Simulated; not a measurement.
**CHSi (doublet): wave-function methods side by side at distance Si1–C2 = 2.088 Å, 6-31G**

Aim: climb from Hartree-Fock through coupled cluster and multireference methods for CHSi (doublet) at one geometry and basis, and see what each rung misses.

The runs use an electronic-structure code, Gaussian basis; 6-31G, core rule «outside noble gas», up to 6 orbitals frozen.

To be run: UHF; CCSD(T) on ROHF; CCSD(T) on UHF; BCCD(T) on ROHF; CISD; CCSDT(Q) on ROHF; CCSDT(Q) on UHF; CISDTQ; CCSDTQ on ROHF; CASSCF and MRCISD+Q, 3 electrons in 3 orbitals; CASSCF and NEVPT2, 3 electrons in 3 orbitals; CASSCF and MRCISD+Q, 9 electrons in 9 orbitals; CASSCF and NEVPT2, 9 electrons in 9 orbitals; Full CI; Full CI in the symmetry of the determinant.

33 further runs of the same task are left out: 8 for a known fault of the program, 23 that didn't finish, 2 set aside as unsound or not needed.

**1. The geometry**

The geometry derives from a PBE0/def2-TZVP stationary point (not a proven minimum). One bond is set to the value named and the two fragments are kept rigid.

3 atoms, charge 0, spin multiplicity 2.

Atoms are counted from 1 here; the program's logs count them from 0.

Bond lengths: Si1–C2 2.088 Å, Si1–H3 1.500 Å. Angles: C2–Si1–H3 180.0°.

In the tables R marks a restricted open-shell determinant and U an unrestricted one; 'valence' is the active space of 9 electrons in 9 orbitals; 'pair' is the active space of 3 electrons in 3 orbitals; energies count from the table's Hartree-Fock row.

**2. UHF**

The input, in.yaml:

```yaml
crystal:
  periodic: [false, false, false]
  atoms:
    - {symbol: Si, position_ang: [0.000000, 0.000000, 0.196156]}
    - {symbol: C, position_ang: [0.000000, 0.000000, -1.891844]}
    - {symbol: H, position_ang: [0.000000, 0.000000, 1.695689]}
basis:
  gaussian: {orbitals: 6-31G}
magnetization: {spin_polarized: true, initial_magnetization: 1}
hamiltonian: {xc: hf}
output: {orbitals: {seedname: orbitals}}
```

The run is started by

```bash
dft run in.yaml --threads 1 --pin off --events-out ev --progress --plain --max-ram 2393MiB
```

Log:

```text
Functional definition: HF
  name "HF"
  cite "Fock, Z. Phys. 61, 126 (1930) doi:10.1007/BF01340294"
  parent pbe
  exchange = exact_x
  correlation = 0
299 factors; integrals over basis functions are off by at most 1.9e-4 eV
mean field evaluation 1: about -8898.3554 eV, gradient 6.6e0 eV
mean field evaluation 2: about -8898.3567 eV, gradient 6.6e0 eV
mean field evaluation 4: about -8898.8171 eV, gradient 2.0e0 eV
mean field evaluation 8: about -8898.7751 eV, gradient 4.5e-1 eV
mean field evaluation 16: about -8900.3391 eV, gradient 2.7e-5 eV
mean field evaluation 32: about -8900.2985 eV, gradient 1.3e0 eV
mean field evaluation 64: about -8898.9234 eV, gradient 2.5e0 eV
mean field evaluation 96: about -8899.0926 eV, gradient 8.4e-2 eV
mean field evaluation 128: about -8898.7733 eV, gradient 4.5e-1 eV
mean field evaluation 160: about -8889.5711 eV, gradient 1.2e1 eV
mean field -8900.33910517 eV, -327.0814292486 hartree, gradient 2.5e-5 eV, S^2 1.793582; 5 other end points of the search recorded, 0 dependent functions left out
reference -8900.33910517 eV, -327.0814292486 hartree; 11, 10 occupied and 13, 14 virtual orbitals, 299 factors
Total energy: -8900.33910517 eV, -327.0814292486 hartree
```

It took 0.45 s on 1 thread of Arm Neoverse V1, shared host.

From the report: ⟨S²⟩ of the determinant 1.794 (pure doublet: 0.75). The determinant is far from a pure spin state, so its energy mixes those of several spin states (harmless only where they are near-degenerate, as at dissociation).

**3. CCSD(T) on ROHF**

in.yaml, as its differences from that of step 2:

```diff
@@ -8,4 +8,3 @@
   gaussian: {orbitals: 6-31G}
-magnetization: {spin_polarized: true, initial_magnetization: 1}
-hamiltonian: {xc: hf}
-output: {orbitals: {seedname: orbitals}}
+magnetization: {spin_polarized: false, initial_magnetization: 1}
+correlation: {method: ccsd_t, electrons: outside_noble_gas}
```

The command is unchanged.

Log, cut to the lines that bear on the results:

```text
Functional definition: HF
  name "HF"
  cite "Fock, Z. Phys. 61, 126 (1930) doi:10.1007/BF01340294"
  parent pbe
[...]
299 factors; integrals over basis functions are off by at most 1.9e-4 eV
[...]
mean field -8899.10305511 eV, -327.0360052466 hartree, gradient 4.2e-6 eV, S^2 0.750000; 13 other end points of the search recorded, 0 dependent functions left out
[...]
determinant -8899.10305511 eV, -327.0360052466 hartree, with singles and doubles -8903.85660729 eV, -327.2106950671 hartree
determinant -8898.82855295 eV, -327.0259174784 hartree, with singles and doubles -8903.90887999 eV, -327.2126160536 hartree
determinant -8898.72946021 eV, -327.0222758872 hartree, with singles and doubles -8903.88523982 eV, -327.2117472930 hartree
determinant -8897.27464474 eV, -326.9688124047 hartree, with singles and doubles -8900.92028671 eV, -327.1027872762 hartree
[...]
determinant -8898.82855295 eV, -327.0259174784 hartree, with singles and doubles -8903.92411567 eV, -327.2131759543 hartree
determinant -8898.72946021 eV, -327.0222758872 hartree, with singles and doubles -8903.88581568 eV, -327.2117684557 hartree
[...]
unrestricted determinant -8900.33910517 eV, -327.0814292486 hartree, S^2 1.7936
6 core orbitals not correlated: weight in the atoms' cores, before any rotation towards them, 1.000 or more for the frozen orbitals, at most 0.000 for the correlated occupied ones
reference -8898.72946021 eV, -327.0222758872 hartree; 5, 4 occupied and 13, 14 virtual orbitals, 299 factors
second order -4.89955185 eV of doubles, -0.00743675 eV of singles
cycle   1  -4.55053917 eV  change    2.1e-1 eV  update   1.4e-1
[...]
cycle  15  -5.15635564 eV  change   -7.8e-7 eV  update   6.3e-6
perturbative correction -0.33587357 eV, -0.0123431262 hartree
WARN: the results are in doubt because among natural orbitals full CI differs from the method by -0.120 eV
Total energy: -8904.22168942 eV, -327.2241115880 hartree
In doubt: among natural orbitals full CI differs from the method by -0.120 eV
```

It took 2.6 s on 1 thread of Arm Neoverse V1, shared host.

From the report: correlation -5.4922 eV; T1 0.037; largest double amplitude 0.25. Mind the lines of doubt at the end of the log.

**4. CCSD(T) on UHF**

in.yaml, as its differences from that of step 3:

```diff
@@ -8,3 +8,3 @@
   gaussian: {orbitals: 6-31G}
-magnetization: {spin_polarized: false, initial_magnetization: 1}
+magnetization: {spin_polarized: true, initial_magnetization: 1}
 correlation: {method: ccsd_t, electrons: outside_noble_gas}
```

Same command.

Log, cut to the lines that bear on the results:

```text
Functional definition: HF
  name "HF"
  cite "Fock, Z. Phys. 61, 126 (1930) doi:10.1007/BF01340294"
  parent pbe
[...]
299 factors; integrals over basis functions are off by at most 1.9e-4 eV
[...]
mean field -8900.33910517 eV, -327.0814292486 hartree, gradient 2.3e-6 eV, S^2 1.793579; 19 other end points of the search recorded, 0 dependent functions left out
determinant -8900.33910517 eV, -327.0814292486 hartree, with singles and doubles -8903.76410659 eV, -327.2072957291 hartree
determinant -8900.25349090 eV, -327.0782829820 hartree, with singles and doubles -8903.77055553 eV, -327.2075327234 hartree
determinant -8899.80155685 eV, -327.0616747122 hartree, with singles and doubles -8902.58790974 eV, -327.1640712922 hartree
determinant -8898.85042665 eV, -327.0267213218 hartree, with singles and doubles -8902.21001300 eV, -327.1501838431 hartree
[...]
determinant -8897.37034549 eV, -326.9723293425 hartree, with singles and doubles -8900.92525785 eV, -327.1029699621 hartree
determinant -8900.33910517 eV, -327.0814292486 hartree, with singles and doubles -8903.89105444 eV, -327.2119609766 hartree
determinant -8900.25349090 eV, -327.0782829820 hartree, with singles and doubles -8903.90915118 eV, -327.2126260196 hartree
6 core orbitals not correlated: weight in the atoms' cores, before any rotation towards them, 1.000 or more for the frozen orbitals, at most 0.000 for the correlated occupied ones
reference -8900.25349090 eV, -327.0782829820 hartree; 5, 4 occupied and 13, 14 virtual orbitals, 299 factors
second order -2.07655038 eV of doubles, -0.00000000 eV of singles
cycle   1  -3.65565946 eV  change    8.2e-7 eV  update   3.0e-6
perturbative correction -0.22538543 eV, -0.0082827618 hartree
WARN: the results are in doubt because among natural orbitals full CI differs from the method by -0.098 eV
Total energy: -8904.13453579 eV, -327.2209087511 hartree
In doubt: among natural orbitals full CI differs from the method by -0.098 eV
```

Wall time 2.6 s (1 thread of Arm Neoverse V1, shared host).

From the report: ⟨S²⟩ of the determinant 1.879 (pure doublet: 0.75); correlation -3.8810 eV; T1 0.132; largest double amplitude 0.29. The determinant is far from a pure spin state, so its energy mixes those of several spin states (harmless only where they are near-degenerate, as at dissociation). Mind the lines of doubt at the end of the log.

**5. BCCD(T) on ROHF**

in.yaml, as its differences from that of step 4:

```diff
@@ -8,3 +8,3 @@
   gaussian: {orbitals: 6-31G}
-magnetization: {spin_polarized: true, initial_magnetization: 1}
-correlation: {method: ccsd_t, electrons: outside_noble_gas}
+magnetization: {spin_polarized: false, initial_magnetization: 1}
+correlation: {method: bccd_t, electrons: outside_noble_gas}
```

The command is unchanged.

Log, cut to the lines that bear on the results:

```text
Functional definition: HF
  name "HF"
  cite "Fock, Z. Phys. 61, 126 (1930) doi:10.1007/BF01340294"
  parent pbe
[...]
299 factors; integrals over basis functions are off by at most 1.9e-4 eV
[...]
mean field -8899.10305511 eV, -327.0360052466 hartree, gradient 4.2e-6 eV, S^2 0.750000; 13 other end points of the search recorded, 0 dependent functions left out
[...]
determinant -8899.10305511 eV, -327.0360052466 hartree, with singles and doubles -8903.85660729 eV, -327.2106950671 hartree
determinant -8898.82855295 eV, -327.0259174784 hartree, with singles and doubles -8903.90887999 eV, -327.2126160536 hartree
determinant -8898.72946021 eV, -327.0222758872 hartree, with singles and doubles -8903.88523982 eV, -327.2117472930 hartree
determinant -8897.27464474 eV, -326.9688124047 hartree, with singles and doubles -8900.92028671 eV, -327.1027872762 hartree
[...]
determinant -8898.82855295 eV, -327.0259174784 hartree, with singles and doubles -8903.92411567 eV, -327.2131759543 hartree
determinant -8898.72946021 eV, -327.0222758872 hartree, with singles and doubles -8903.88581568 eV, -327.2117684557 hartree
[...]
unrestricted determinant -8900.33910517 eV, -327.0814292486 hartree, S^2 1.7936
6 core orbitals not correlated: weight in the atoms' cores, before any rotation towards them, 1.000 or more for the frozen orbitals, at most 0.000 for the correlated occupied ones
reference -8898.72946021 eV, -327.0222758872 hartree; 5, 4 occupied and 13, 14 virtual orbitals, 299 factors
second order -4.89955185 eV of doubles, -0.00743675 eV of singles
cycle   1  -5.05609692 eV  change    1.0e-1 eV  update   2.0e-2
[...]
cycle  16  -5.09620608 eV  change   -1.0e-5 eV  update   5.5e-6
perturbative correction -0.39246353 eV, -0.0144227686 hartree
WARN: the results are in doubt because among natural orbitals full CI differs from the method by -0.122 eV
Total energy: -8904.21812982 eV, -327.2239807749 hartree
In doubt: among natural orbitals full CI differs from the method by -0.122 eV
```

Wall time 2.6 s (1 thread of Arm Neoverse V1, shared host).

From the report: correlation -5.4887 eV; largest double amplitude 0.25. The program marks this result as in doubt; its last lines say why.

**6. CISD**

in.yaml, as its differences from that of step 5:

```diff
@@ -9,2 +9,2 @@
 magnetization: {spin_polarized: false, initial_magnetization: 1}
-correlation: {method: bccd_t, electrons: outside_noble_gas}
+correlation: {active_space: {ras: {orbitals: [4, 1, 13], electrons: 9, max_holes: 2, max_particles: 2}, fixed_orbitals: true}}
```

The command is unchanged.

Log:

```text
Functional definition: HF
  name "HF"
  cite "Fock, Z. Phys. 61, 126 (1930) doi:10.1007/BF01340294"
  parent pbe
  exchange = exact_x
  correlation = 0
299 factors; integrals over basis functions are off by at most 1.9e-4 eV
mean field evaluation 1: about -8898.3723 eV, gradient 8.3e0 eV
mean field evaluation 2: about -8898.3736 eV, gradient 8.4e0 eV
mean field evaluation 4: about -8898.7111 eV, gradient 3.3e0 eV
mean field evaluation 8: about -8898.7279 eV, gradient 4.0e-1 eV
mean field evaluation 16: about -8899.1031 eV, gradient 4.2e-6 eV
mean field evaluation 32: about -8898.8286 eV, gradient 1.3e-3 eV
mean field evaluation 64: about -8895.8922 eV, gradient 5.2e0 eV
mean field evaluation 96: about -8897.4787 eV, gradient 1.6e0 eV
mean field evaluation 128: about -8898.8267 eV, gradient 2.2e-1 eV
mean field -8899.10305511 eV, -327.0360052466 hartree, gradient 4.2e-6 eV, S^2 0.750000; 12 other end points of the search recorded, 0 dependent functions left out
reference -8899.10305511 eV, -327.0360052466 hartree; 11, 10 occupied and 13, 14 virtual orbitals, 299 factors
state -8903.24829236 eV, -327.1883399056 hartree
Total energy: -8903.24829236 eV, -327.1883399056 hartree
```

Run time: 1 s. Hardware: 1 thread of Arm Neoverse V1, shared host.

From the report: 2,264 determinants.

**7. CCSDT(Q) on ROHF**

in.yaml, as its differences from that of step 6:

```diff
@@ -9,2 +9,2 @@
 magnetization: {spin_polarized: false, initial_magnetization: 1}
-correlation: {active_space: {ras: {orbitals: [4, 1, 13], electrons: 9, max_holes: 2, max_particles: 2}, fixed_orbitals: true}}
+correlation: {method: ccsdt_q, electrons: outside_noble_gas}
```

The command is unchanged.

Log, cut to the lines that bear on the results:

```text
Functional definition: HF
  name "HF"
  cite "Fock, Z. Phys. 61, 126 (1930) doi:10.1007/BF01340294"
  parent pbe
[...]
502 factors; integrals over basis functions are off by at most 6.3e-8 eV
[...]
mean field -8899.10312804 eV, -327.0360079269 hartree, gradient 4.5e-6 eV, S^2 0.750000; 13 other end points of the search recorded, 0 dependent functions left out
[...]
determinant -8899.10312804 eV, -327.0360079269 hartree, with singles and doubles -8903.85667638 eV, -327.2106976062 hartree
determinant -8898.82863236 eV, -327.0259203964 hartree, with singles and doubles -8903.90894543 eV, -327.2126184581 hartree
determinant -8898.72954808 eV, -327.0222791166 hartree, with singles and doubles -8903.88530578 eV, -327.2117497174 hartree
determinant -8897.27472647 eV, -326.9688154085 hartree, with singles and doubles -8900.92037142 eV, -327.1027903890 hartree
[...]
determinant -8898.82863236 eV, -327.0259203964 hartree, with singles and doubles -8903.92418246 eV, -327.2131784090 hartree
determinant -8898.72954808 eV, -327.0222791166 hartree, with singles and doubles -8903.88588162 eV, -327.2117708788 hartree
[...]
unrestricted determinant -8900.33917960 eV, -327.0814319836 hartree, S^2 1.7936
6 core orbitals not correlated: weight in the atoms' cores, before any rotation towards them, 1.000 or more for the frozen orbitals, at most 0.000 for the correlated occupied ones
reference -8898.72954808 eV, -327.0222791166 hartree; 5, 4 occupied and 13, 14 virtual orbitals, 502 factors
second order -4.89958181 eV of doubles, -0.00743656 eV of singles
cycle   1  -4.55053315 eV  change    2.1e-1 eV  update   1.5e-1
[...]
cycle  24  -5.51115407 eV  change    5.2e-8 eV  update   8.2e-7
perturbative correction -0.09259292 eV, -0.0034027271 hartree
WARN: these amplitudes may be one of several solutions (largest doubles amplitude 0.26, level shift 0.42 eV)
Total energy: -8904.33329508 eV, -327.2282130203 hartree
```

Run time: 6.5 s. Hardware: 1 thread of Arm Neoverse V1, shared host.

From the report: correlation -5.6037 eV; T1 0.036; largest double amplitude 0.26. The report flags that the cluster equations may have other roots.

**8. CCSDT(Q) on UHF**

in.yaml, as its differences from that of step 7:

```diff
@@ -8,3 +8,3 @@
   gaussian: {orbitals: 6-31G}
-magnetization: {spin_polarized: false, initial_magnetization: 1}
+magnetization: {spin_polarized: true, initial_magnetization: 1}
 correlation: {method: ccsdt_q, electrons: outside_noble_gas}
```

Launched as before.

Log, cut to the lines that bear on the results:

```text
Functional definition: HF
  name "HF"
  cite "Fock, Z. Phys. 61, 126 (1930) doi:10.1007/BF01340294"
  parent pbe
[...]
502 factors; integrals over basis functions are off by at most 6.3e-8 eV
[...]
mean field -8900.33917960 eV, -327.0814319836 hartree, gradient 2.6e-6 eV, S^2 1.793588; 19 other end points of the search recorded, 0 dependent functions left out
determinant -8900.33917960 eV, -327.0814319836 hartree, with singles and doubles -8903.76417869 eV, -327.2072983786 hartree
determinant -8900.25355422 eV, -327.0782853089 hartree, with singles and doubles -8903.77062071 eV, -327.2075351186 hartree
determinant -8899.80161295 eV, -327.0616767736 hartree, with singles and doubles -8902.58796173 eV, -327.1640732027 hartree
determinant -8898.85051882 eV, -327.0267247092 hartree, with singles and doubles -8902.21009337 eV, -327.1501867965 hartree
[...]
determinant -8897.37042839 eV, -326.9723323889 hartree, with singles and doubles -8900.92534254 eV, -327.1029730744 hartree
determinant -8900.33917960 eV, -327.0814319836 hartree, with singles and doubles -8903.89112856 eV, -327.2119637005 hartree
determinant -8900.25355422 eV, -327.0782853089 hartree, with singles and doubles -8903.90922261 eV, -327.2126286446 hartree
6 core orbitals not correlated: weight in the atoms' cores, before any rotation towards them, 1.000 or more for the frozen orbitals, at most 0.000 for the correlated occupied ones
reference -8900.25355422 eV, -327.0782853089 hartree; 5, 4 occupied and 13, 14 virtual orbitals, 502 factors
second order -2.07656485 eV of doubles, -0.00000000 eV of singles
cycle   1  -2.55152145 eV  change   -4.7e-1 eV  update   1.2e-1
[...]
cycle  44  -3.98940121 eV  change   -1.9e-7 eV  update   8.9e-8
perturbative correction -0.06758963 eV, -0.0024838732 hartree
Total energy: -8904.31054506 eV, -327.2273769725 hartree
```

It took 7 s on 1 thread of Arm Neoverse V1, shared host.

From the report: ⟨S²⟩ of the determinant 1.879 (pure doublet: 0.75); correlation -4.0570 eV; T1 0.149; largest double amplitude 0.34. The determinant is far from a pure spin state, so its energy mixes those of several spin states (harmless only where they are near-degenerate, as at dissociation).

**9. CISDTQ**

in.yaml, as its differences from that of step 8:

```diff
@@ -8,3 +8,3 @@
   gaussian: {orbitals: 6-31G}
-magnetization: {spin_polarized: true, initial_magnetization: 1}
-correlation: {method: ccsdt_q, electrons: outside_noble_gas}
+magnetization: {spin_polarized: false, initial_magnetization: 1}
+correlation: {active_space: {ras: {orbitals: [4, 1, 13], electrons: 9, max_holes: 4, max_particles: 4}, fixed_orbitals: true}}
```

Launched as before.

Log:

```text
Functional definition: HF
  name "HF"
  cite "Fock, Z. Phys. 61, 126 (1930) doi:10.1007/BF01340294"
  parent pbe
  exchange = exact_x
  correlation = 0
299 factors; integrals over basis functions are off by at most 1.9e-4 eV
mean field evaluation 1: about -8898.3723 eV, gradient 8.3e0 eV
mean field evaluation 2: about -8898.3736 eV, gradient 8.4e0 eV
mean field evaluation 4: about -8898.7111 eV, gradient 3.3e0 eV
mean field evaluation 8: about -8898.7279 eV, gradient 4.0e-1 eV
mean field evaluation 16: about -8899.1031 eV, gradient 4.2e-6 eV
mean field evaluation 32: about -8898.8286 eV, gradient 1.3e-3 eV
mean field evaluation 64: about -8895.8922 eV, gradient 5.2e0 eV
mean field evaluation 96: about -8897.4787 eV, gradient 1.6e0 eV
mean field evaluation 128: about -8898.8267 eV, gradient 2.2e-1 eV
mean field -8899.10305511 eV, -327.0360052466 hartree, gradient 4.2e-6 eV, S^2 0.750000; 12 other end points of the search recorded, 0 dependent functions left out
reference -8899.10305511 eV, -327.0360052466 hartree; 11, 10 occupied and 13, 14 virtual orbitals, 299 factors
state -8904.23970071 eV, -327.2247734906 hartree
Total energy: -8904.23970071 eV, -327.2247734906 hartree
```

Run time: 12 s. Hardware: 1 thread of Arm Neoverse V1, shared host.

From the report: 257,642 determinants.

**10. CCSDTQ on ROHF**

in.yaml, as its differences from that of step 9:

```diff
@@ -9,2 +9,2 @@
 magnetization: {spin_polarized: false, initial_magnetization: 1}
-correlation: {active_space: {ras: {orbitals: [4, 1, 13], electrons: 9, max_holes: 4, max_particles: 4}, fixed_orbitals: true}}
+correlation: {method: ccsdtq, electrons: outside_noble_gas}
```

Launched as before.

Log, cut to the lines that bear on the results:

```text
Functional definition: HF
  name "HF"
  cite "Fock, Z. Phys. 61, 126 (1930) doi:10.1007/BF01340294"
  parent pbe
[...]
502 factors; integrals over basis functions are off by at most 6.3e-8 eV
[...]
mean field -8899.10312804 eV, -327.0360079269 hartree, gradient 4.5e-6 eV, S^2 0.750000; 13 other end points of the search recorded, 0 dependent functions left out
[...]
determinant -8899.10312804 eV, -327.0360079269 hartree, with singles and doubles -8903.85667638 eV, -327.2106976062 hartree
determinant -8898.82863236 eV, -327.0259203964 hartree, with singles and doubles -8903.90894543 eV, -327.2126184581 hartree
determinant -8898.72954808 eV, -327.0222791166 hartree, with singles and doubles -8903.88530578 eV, -327.2117497174 hartree
determinant -8897.27472647 eV, -326.9688154085 hartree, with singles and doubles -8900.92037142 eV, -327.1027903890 hartree
[...]
determinant -8899.10312804 eV, -327.0360079269 hartree, with singles and doubles -8903.89154825 eV, -327.2119791239 hartree
determinant -8898.82863236 eV, -327.0259203964 hartree, with singles and doubles -8903.92418246 eV, -327.2131784090 hartree
determinant -8898.72954808 eV, -327.0222791166 hartree, with singles and doubles -8903.88588162 eV, -327.2117708788 hartree
[...]
unrestricted determinant -8900.33917960 eV, -327.0814319836 hartree, S^2 1.7936
6 core orbitals not correlated: weight in the atoms' cores, before any rotation towards them, 1.000 or more for the frozen orbitals, at most 0.000 for the correlated occupied ones
reference -8898.72954808 eV, -327.0222791166 hartree; 5, 4 occupied and 13, 14 virtual orbitals, 502 factors
second order -4.89958181 eV of doubles, -0.00743656 eV of singles
cycle   1  -4.55053315 eV  change    2.1e-1 eV  update   1.6e-1
[...]
cycle  27  -5.59551671 eV  change   -6.4e-8 eV  update   5.5e-7
WARN: these amplitudes may be one of several solutions (largest doubles amplitude 0.27, level shift 0.42 eV)
Total energy: -8904.32506480 eV, -327.2279105629 hartree
```

Run time: 48 s. Hardware: 1 thread of Arm Neoverse V1, shared host; peak memory 0.28 GiB.

From the report: correlation -5.5955 eV; T1 0.037; largest double amplitude 0.27. The report flags that the cluster equations may have other roots.

(Part 1 of 2 ends here.)
